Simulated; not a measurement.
# BN (triplet): B3LYP, r2SCANh, BHLYP over a scan of the distance B1–N2, 6-31G, part 2 of 3

Gaussian basis; 6-31G, all electrons in the functionals. Earlier steps stand in the parts before.

### 13 r2SCANh, 1.029 Å

File in.yaml:

```yaml
crystal:
  periodic: [false, false, false]
  atoms:
    - {symbol: B, position_ang: [0.000000, 0.000000, 0.000000]}
    - {symbol: N, position_ang: [0.000000, 0.000000, 1.029000]}
basis:
  gaussian: {orbitals: 6-31G}
magnetization: {spin_polarized: true, initial_magnetization: 2}
hamiltonian: {xc: {name: r2SCANh}}
```

The run is started by

```bash
dft run in.yaml --threads 1 --pin off --events-out ev --progress --plain --max-ram 2393MiB
```

Output (excerpt; [...] marks lines left out):

```text
Functional definition: r2SCANh
  name "r2SCANh"
  cite "Bursch, Neugebauer, Ehlert & Grimme, J. Chem. Phys. 156, 134105 (2022) doi:10.1063/5.0086040"
  cite "Furness, Kaplan, Ning, Perdew & Sun, J. Phys. Chem. Lett. 11, 8208 (2020) doi:10.1021/acs.jpclett.0c02405"
  cite "Furness, Kaplan, Ning, Perdew & Sun, J. Phys. Chem. Lett. 11, 9248 (2020) doi:10.1021/acs.jpclett.0c03077"
  parent r2scan
[...]
258 factors; integrals over basis functions are off by at most 1.0e-4 eV
[...]
mean field -2154.56755123 eV, -79.1788970893 hartree, gradient 1.0e-5 eV, S^2 2.002195; 1 other end points of the search recorded, 0 dependent functions left out
reference -2154.56755577 eV, -79.1788972562 hartree; 7, 5 occupied and 11, 13 virtual orbitals, 258 factors
Total energy: -2154.56755577 eV, -79.1788972562 hartree
```

It took 0.87 s on 1 thread of Arm Neoverse V2, shared host.

From the report: ⟨S²⟩ of the determinant 2.002 (pure triplet: 2.00).

### 14 r2SCANh, 1.167 Å

Edit in.yaml of step 13 so:

```diff
@@ -4,3 +4,3 @@
     - {symbol: B, position_ang: [0.000000, 0.000000, 0.000000]}
-    - {symbol: N, position_ang: [0.000000, 0.000000, 1.029000]}
+    - {symbol: N, position_ang: [0.000000, 0.000000, 1.167000]}
 basis:
```

Launched as before.

Output (excerpt; [...] marks lines left out):

```text
Functional definition: r2SCANh
  name "r2SCANh"
  cite "Bursch, Neugebauer, Ehlert & Grimme, J. Chem. Phys. 156, 134105 (2022) doi:10.1063/5.0086040"
  cite "Furness, Kaplan, Ning, Perdew & Sun, J. Phys. Chem. Lett. 11, 8208 (2020) doi:10.1021/acs.jpclett.0c02405"
  cite "Furness, Kaplan, Ning, Perdew & Sun, J. Phys. Chem. Lett. 11, 9248 (2020) doi:10.1021/acs.jpclett.0c03077"
  parent r2scan
[...]
258 factors; integrals over basis functions are off by at most 1.1e-4 eV
[...]
mean field -2157.75299778 eV, -79.2959600910 hartree, gradient 1.6e-6 eV, S^2 2.005097; 1 other end points of the search recorded, 0 dependent functions left out
reference -2157.75300242 eV, -79.2959602613 hartree; 7, 5 occupied and 11, 13 virtual orbitals, 258 factors
Total energy: -2157.75300242 eV, -79.2959602613 hartree
```

It took 1.1 s on 1 thread of Arm Neoverse V2, shared host.

From the report: ⟨S²⟩ of the determinant 2.005 (pure triplet: 2.00).

### 15 r2SCANh, 1.315 Å

Edit in.yaml of step 14 so:

```diff
@@ -4,3 +4,3 @@
     - {symbol: B, position_ang: [0.000000, 0.000000, 0.000000]}
-    - {symbol: N, position_ang: [0.000000, 0.000000, 1.167000]}
+    - {symbol: N, position_ang: [0.000000, 0.000000, 1.315453]}
 basis:
```

Launched as before.

Output (excerpt; [...] marks lines left out):

```text
Functional definition: r2SCANh
  name "r2SCANh"
  cite "Bursch, Neugebauer, Ehlert & Grimme, J. Chem. Phys. 156, 134105 (2022) doi:10.1063/5.0086040"
  cite "Furness, Kaplan, Ning, Perdew & Sun, J. Phys. Chem. Lett. 11, 8208 (2020) doi:10.1021/acs.jpclett.0c02405"
  cite "Furness, Kaplan, Ning, Perdew & Sun, J. Phys. Chem. Lett. 11, 9248 (2020) doi:10.1021/acs.jpclett.0c03077"
  parent r2scan
[...]
258 factors; integrals over basis functions are off by at most 1.2e-4 eV
[...]
mean field -2158.90186055 eV, -79.3381800191 hartree, gradient 3.5e-5 eV, S^2 2.005241; 1 other end points of the search recorded, 0 dependent functions left out
reference -2158.90186520 eV, -79.3381801899 hartree; 7, 5 occupied and 11, 13 virtual orbitals, 258 factors
Total energy: -2158.90186520 eV, -79.3381801899 hartree
```

It took 0.78 s on 1 thread of Arm Neoverse V2, shared host.

From the report: ⟨S²⟩ of the determinant 2.005 (pure triplet: 2.00).

### 16 r2SCANh, 1.468 Å

Edit in.yaml of step 15 so:

```diff
@@ -4,3 +4,3 @@
     - {symbol: B, position_ang: [0.000000, 0.000000, 0.000000]}
-    - {symbol: N, position_ang: [0.000000, 0.000000, 1.315453]}
+    - {symbol: N, position_ang: [0.000000, 0.000000, 1.468000]}
 basis:
```

Same command.

Output (excerpt; [...] marks lines left out):

```text
Functional definition: r2SCANh
  name "r2SCANh"
  cite "Bursch, Neugebauer, Ehlert & Grimme, J. Chem. Phys. 156, 134105 (2022) doi:10.1063/5.0086040"
  cite "Furness, Kaplan, Ning, Perdew & Sun, J. Phys. Chem. Lett. 11, 8208 (2020) doi:10.1021/acs.jpclett.0c02405"
  cite "Furness, Kaplan, Ning, Perdew & Sun, J. Phys. Chem. Lett. 11, 9248 (2020) doi:10.1021/acs.jpclett.0c03077"
  parent r2scan
[...]
258 factors; integrals over basis functions are off by at most 1.2e-4 eV
[...]
mean field -2158.60708668 eV, -79.3273472792 hartree, gradient 4.9e-5 eV, S^2 2.004258; 1 other end points of the search recorded, 0 dependent functions left out
reference -2158.60709130 eV, -79.3273474490 hartree; 7, 5 occupied and 11, 13 virtual orbitals, 258 factors
Total energy: -2158.60709130 eV, -79.3273474490 hartree
```

It took 0.84 s on 1 thread of Arm Neoverse V2, shared host.

From the report: ⟨S²⟩ of the determinant 2.004 (pure triplet: 2.00).

From 1.315 Å: +28.4 kJ/mol.

### 17 r2SCANh, 1.577 Å

Edit in.yaml of step 16 so:

```diff
@@ -4,3 +4,3 @@
     - {symbol: B, position_ang: [0.000000, 0.000000, 0.000000]}
-    - {symbol: N, position_ang: [0.000000, 0.000000, 1.468000]}
+    - {symbol: N, position_ang: [0.000000, 0.000000, 1.577000]}
 basis:
```

The command is unchanged.

Output (excerpt; [...] marks lines left out):

```text
Functional definition: r2SCANh
  name "r2SCANh"
  cite "Bursch, Neugebauer, Ehlert & Grimme, J. Chem. Phys. 156, 134105 (2022) doi:10.1063/5.0086040"
  cite "Furness, Kaplan, Ning, Perdew & Sun, J. Phys. Chem. Lett. 11, 8208 (2020) doi:10.1021/acs.jpclett.0c02405"
  cite "Furness, Kaplan, Ning, Perdew & Sun, J. Phys. Chem. Lett. 11, 9248 (2020) doi:10.1021/acs.jpclett.0c03077"
  parent r2scan
[...]
258 factors; integrals over basis functions are off by at most 1.2e-4 eV
[...]
mean field -2158.04031547 eV, -79.3065188211 hartree, gradient 9.1e-6 eV, S^2 2.010530; 3 other end points of the search recorded, 0 dependent functions left out
reference -2158.04032005 eV, -79.3065189896 hartree; 7, 5 occupied and 11, 13 virtual orbitals, 258 factors
Total energy: -2158.04032005 eV, -79.3065189896 hartree
```

Wall time 0.99 s (1 thread of Arm Neoverse V2, shared host).

From the report: ⟨S²⟩ of the determinant 2.011 (pure triplet: 2.00).

From 1.315 Å: +83.1 kJ/mol.

### 18 r2SCANh, 1.858 Å

Edit in.yaml of step 17 so:

```diff
@@ -4,3 +4,3 @@
     - {symbol: B, position_ang: [0.000000, 0.000000, 0.000000]}
-    - {symbol: N, position_ang: [0.000000, 0.000000, 1.577000]}
+    - {symbol: N, position_ang: [0.000000, 0.000000, 1.858000]}
 basis:
```

The command is unchanged.

Output (excerpt; [...] marks lines left out):

```text
Functional definition: r2SCANh
  name "r2SCANh"
  cite "Bursch, Neugebauer, Ehlert & Grimme, J. Chem. Phys. 156, 134105 (2022) doi:10.1063/5.0086040"
  cite "Furness, Kaplan, Ning, Perdew & Sun, J. Phys. Chem. Lett. 11, 8208 (2020) doi:10.1021/acs.jpclett.0c02405"
  cite "Furness, Kaplan, Ning, Perdew & Sun, J. Phys. Chem. Lett. 11, 9248 (2020) doi:10.1021/acs.jpclett.0c03077"
  parent r2scan
[...]
258 factors; integrals over basis functions are off by at most 1.2e-4 eV
[...]
mean field -2156.84023025 eV, -79.2624165030 hartree, gradient 2.4e-5 eV, S^2 2.189385; 8 other end points of the search recorded, 0 dependent functions left out
reference -2156.84023518 eV, -79.2624166842 hartree; 7, 5 occupied and 11, 13 virtual orbitals, 258 factors
Total energy: -2156.84023518 eV, -79.2624166842 hartree
```

It took 2.4 s on 1 thread of Arm Neoverse V2, shared host.

From the report: ⟨S²⟩ of the determinant 2.189 (pure triplet: 2.00).

From 1.315 Å: +198.9 kJ/mol.

### 19 r2SCANh, 2.077 Å

Edit in.yaml of step 18 so:

```diff
@@ -4,3 +4,3 @@
     - {symbol: B, position_ang: [0.000000, 0.000000, 0.000000]}
-    - {symbol: N, position_ang: [0.000000, 0.000000, 1.858000]}
+    - {symbol: N, position_ang: [0.000000, 0.000000, 2.077000]}
 basis:
```

The command is unchanged.

Output (excerpt; [...] marks lines left out):

```text
Functional definition: r2SCANh
  name "r2SCANh"
  cite "Bursch, Neugebauer, Ehlert & Grimme, J. Chem. Phys. 156, 134105 (2022) doi:10.1063/5.0086040"
  cite "Furness, Kaplan, Ning, Perdew & Sun, J. Phys. Chem. Lett. 11, 8208 (2020) doi:10.1021/acs.jpclett.0c02405"
  cite "Furness, Kaplan, Ning, Perdew & Sun, J. Phys. Chem. Lett. 11, 9248 (2020) doi:10.1021/acs.jpclett.0c03077"
  parent r2scan
[...]
258 factors; integrals over basis functions are off by at most 1.1e-4 eV
[...]
mean field -2156.23117660 eV, -79.2400341942 hartree, gradient 3.2e-6 eV, S^2 2.099158; 13 other end points of the search recorded, 0 dependent functions left out
reference -2156.23118141 eV, -79.2400343707 hartree; 7, 5 occupied and 11, 13 virtual orbitals, 258 factors
Total energy: -2156.23118141 eV, -79.2400343707 hartree
```

Run time: 3.7 s. Hardware: 1 thread of Arm Neoverse V2, shared host.

From the report: ⟨S²⟩ of the determinant 2.099 (pure triplet: 2.00).

From 1.315 Å: +257.7 kJ/mol.

### 20 r2SCANh, 2.455 Å

Edit in.yaml of step 19 so:

```diff
@@ -4,3 +4,3 @@
     - {symbol: B, position_ang: [0.000000, 0.000000, 0.000000]}
-    - {symbol: N, position_ang: [0.000000, 0.000000, 2.077000]}
+    - {symbol: N, position_ang: [0.000000, 0.000000, 2.455000]}
 basis:
```

Same command.

Output (excerpt; [...] marks lines left out):

```text
Functional definition: r2SCANh
  name "r2SCANh"
  cite "Bursch, Neugebauer, Ehlert & Grimme, J. Chem. Phys. 156, 134105 (2022) doi:10.1063/5.0086040"
  cite "Furness, Kaplan, Ning, Perdew & Sun, J. Phys. Chem. Lett. 11, 8208 (2020) doi:10.1021/acs.jpclett.0c02405"
  cite "Furness, Kaplan, Ning, Perdew & Sun, J. Phys. Chem. Lett. 11, 9248 (2020) doi:10.1021/acs.jpclett.0c03077"
  parent r2scan
[...]
258 factors; integrals over basis functions are off by at most 1.6e-4 eV
[...]
mean field -2155.48957899 eV, -79.2127809844 hartree, gradient 1.1e-6 eV, S^2 2.430769; 3 other end points of the search recorded, 0 dependent functions left out
reference -2155.48958392 eV, -79.2127811657 hartree; 7, 5 occupied and 11, 13 virtual orbitals, 258 factors
Total energy: -2155.48958392 eV, -79.2127811657 hartree
```

Run time: 2 s. Hardware: 1 thread of Arm Neoverse V2, shared host.

From the report: ⟨S²⟩ of the determinant 2.431 (pure triplet: 2.00).

From 1.315 Å: +329.2 kJ/mol.

### 21 r2SCANh, 2.839 Å

Edit in.yaml of step 20 so:

```diff
@@ -4,3 +4,3 @@
     - {symbol: B, position_ang: [0.000000, 0.000000, 0.000000]}
-    - {symbol: N, position_ang: [0.000000, 0.000000, 2.455000]}
+    - {symbol: N, position_ang: [0.000000, 0.000000, 2.839000]}
 basis:
```

The command is unchanged.

Output (excerpt; [...] marks lines left out):

```text
Functional definition: r2SCANh
  name "r2SCANh"
  cite "Bursch, Neugebauer, Ehlert & Grimme, J. Chem. Phys. 156, 134105 (2022) doi:10.1063/5.0086040"
  cite "Furness, Kaplan, Ning, Perdew & Sun, J. Phys. Chem. Lett. 11, 8208 (2020) doi:10.1021/acs.jpclett.0c02405"
  cite "Furness, Kaplan, Ning, Perdew & Sun, J. Phys. Chem. Lett. 11, 9248 (2020) doi:10.1021/acs.jpclett.0c03077"
  parent r2scan
[...]
258 factors; integrals over basis functions are off by at most 2.1e-4 eV
[...]
mean field -2155.13321552 eV, -79.1996848687 hartree, gradient 1.2e-6 eV, S^2 2.731949; 3 other end points of the search recorded, 0 dependent functions left out
reference -2155.13322067 eV, -79.1996850580 hartree; 7, 5 occupied and 11, 13 virtual orbitals, 258 factors
Total energy: -2155.13322067 eV, -79.1996850580 hartree
```

It took 1.3 s on 1 thread of Arm Neoverse V2, shared host.

From the report: ⟨S²⟩ of the determinant 2.732 (pure triplet: 2.00). The determinant is far from a pure spin state, so its energy mixes those of several spin states (harmless only where they are near-degenerate, as at dissociation).

From 1.315 Å: +363.6 kJ/mol.

### 22 r2SCANh, 3.534 Å

Edit in.yaml of step 21 so:

```diff
@@ -4,3 +4,3 @@
     - {symbol: B, position_ang: [0.000000, 0.000000, 0.000000]}
-    - {symbol: N, position_ang: [0.000000, 0.000000, 2.839000]}
+    - {symbol: N, position_ang: [0.000000, 0.000000, 3.534000]}
 basis:
```

Launched as before.

Output (excerpt; [...] marks lines left out):

```text
Functional definition: r2SCANh
  name "r2SCANh"
  cite "Bursch, Neugebauer, Ehlert & Grimme, J. Chem. Phys. 156, 134105 (2022) doi:10.1063/5.0086040"
  cite "Furness, Kaplan, Ning, Perdew & Sun, J. Phys. Chem. Lett. 11, 8208 (2020) doi:10.1021/acs.jpclett.0c02405"
  cite "Furness, Kaplan, Ning, Perdew & Sun, J. Phys. Chem. Lett. 11, 9248 (2020) doi:10.1021/acs.jpclett.0c03077"
  parent r2scan
[...]
258 factors; integrals over basis functions are off by at most 2.8e-4 eV
[...]
mean field -2154.88651672 eV, -79.1906188548 hartree, gradient 1.2e-6 eV, S^2 2.939328; 4 other end points of the search recorded, 0 dependent functions left out
reference -2154.88652231 eV, -79.1906190603 hartree; 7, 5 occupied and 11, 13 virtual orbitals, 258 factors
Total energy: -2154.88652231 eV, -79.1906190603 hartree
```

Wall time 2.1 s (1 thread of Arm Neoverse V2, shared host).

From the report: ⟨S²⟩ of the determinant 2.939 (pure triplet: 2.00). The determinant is far from a pure spin state, so its energy mixes those of several spin states (harmless only where they are near-degenerate, as at dissociation).

From 1.315 Å: +387.4 kJ/mol.

### 23 r2SCANh, 4.475 Å

Edit in.yaml of step 22 so:

```diff
@@ -4,3 +4,3 @@
     - {symbol: B, position_ang: [0.000000, 0.000000, 0.000000]}
-    - {symbol: N, position_ang: [0.000000, 0.000000, 3.534000]}
+    - {symbol: N, position_ang: [0.000000, 0.000000, 4.475000]}
 basis:
```

The command is unchanged.

Output (excerpt; [...] marks lines left out):

```text
Functional definition: r2SCANh
  name "r2SCANh"
  cite "Bursch, Neugebauer, Ehlert & Grimme, J. Chem. Phys. 156, 134105 (2022) doi:10.1063/5.0086040"
  cite "Furness, Kaplan, Ning, Perdew & Sun, J. Phys. Chem. Lett. 11, 8208 (2020) doi:10.1021/acs.jpclett.0c02405"
  cite "Furness, Kaplan, Ning, Perdew & Sun, J. Phys. Chem. Lett. 11, 9248 (2020) doi:10.1021/acs.jpclett.0c03077"
  parent r2scan
[...]
258 factors; integrals over basis functions are off by at most 2.4e-4 eV
[...]
mean field -2154.80201895 eV, -79.1875136191 hartree, gradient 2.9e-7 eV, S^2 2.998582; 3 other end points of the search recorded, 0 dependent functions left out
reference -2154.80202509 eV, -79.1875138449 hartree; 7, 5 occupied and 11, 13 virtual orbitals, 258 factors
Total energy: -2154.80202509 eV, -79.1875138449 hartree
```

Wall time 2.7 s (1 thread of Arm Neoverse V2, shared host).

From the report: ⟨S²⟩ of the determinant 2.999 (pure triplet: 2.00). The determinant is far from a pure spin state, so its energy mixes those of several spin states (harmless only where they are near-degenerate, as at dissociation).

From 1.315 Å: +395.6 kJ/mol.

### 24 BHLYP, 1.029 Å

File in.yaml:

```yaml
crystal:
  periodic: [false, false, false]
  atoms:
    - {symbol: B, position_ang: [0.000000, 0.000000, 0.000000]}
    - {symbol: N, position_ang: [0.000000, 0.000000, 1.029000]}
basis:
  gaussian: {orbitals: 6-31G}
magnetization: {spin_polarized: true, initial_magnetization: 2}
hamiltonian: {xc: {name: BHLYP}}
```

Launched as before.

Output (excerpt; [...] marks lines left out):

```text
Functional definition: BHLYP
  name "BHLYP"
  cite "Becke, J. Chem. Phys. 98, 1372 (1993) doi:10.1063/1.464304"
  cite "Becke, Phys. Rev. A 38, 3098 (1988) doi:10.1103/PhysRevA.38.3098"
  cite "Lee, Yang & Parr, Phys. Rev. B 37, 785 (1988) doi:10.1103/PhysRevB.37.785"
[...]
258 factors; integrals over basis functions are off by at most 1.0e-4 eV
[...]
mean field -2154.90784059 eV, -79.1914024925 hartree, gradient 3.1e-6 eV, S^2 2.000962; 1 other end points of the search recorded, 0 dependent functions left out
reference -2154.90793004 eV, -79.1914057798 hartree; 7, 5 occupied and 11, 13 virtual orbitals, 258 factors
Total energy: -2154.90793004 eV, -79.1914057798 hartree
```

It took 0.39 s on 1 thread of Arm Neoverse V2, shared host.

From the report: ⟨S²⟩ of the determinant 2.001 (pure triplet: 2.00).

(Continued in part 3 of 3.)
